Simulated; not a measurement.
KI (rock salt, Fm-3m), the unnamed program at the PBE level (PAW), all energies at zero smearing, with the estimated change up to a 700 eV cutoff added, with one set of potentials and settings (totals compare only within such a set). Cell of 2 atoms (1 K, 1 I): -9053.699 eV.

| element | reference phase | E (eV/atom) |
|---|---|---|
| K | Im-3m, 1 atoms in the cell | -1537.7858 |
| I | Cmce, 4 atoms in the cell | -7512.9095 |

Formation energy per atom, worked out: (-9053.699 − 1×(-1537.7858) − 1×(-7512.9095))/2 = -1.502 eV/atom (-145 kJ per mol of atoms), at 0 K, without zero-point energy or fitted corrections.

Measured, for comparison: ΔH_f (eV/atom) -1.70 [room temperature; 298 K; as given in Amanda Wang, Ryan Kingsbury, Matthew McDermott et al., Scientific Reports (2021), doi:10.1038/s41598-021-94550-5] against -1.50. The calculation is for a static lattice.

The cell was relaxed with PBE under the symmetry of its start; phonons on a q-mesh show no instability. The references are the lowest solids computed at this level, not always the standard phases. Scalar-relativistic: spin–orbit coupling is off unless named, which matters more the heavier the elements.

Potentials: the later of the program's two PAW sets.
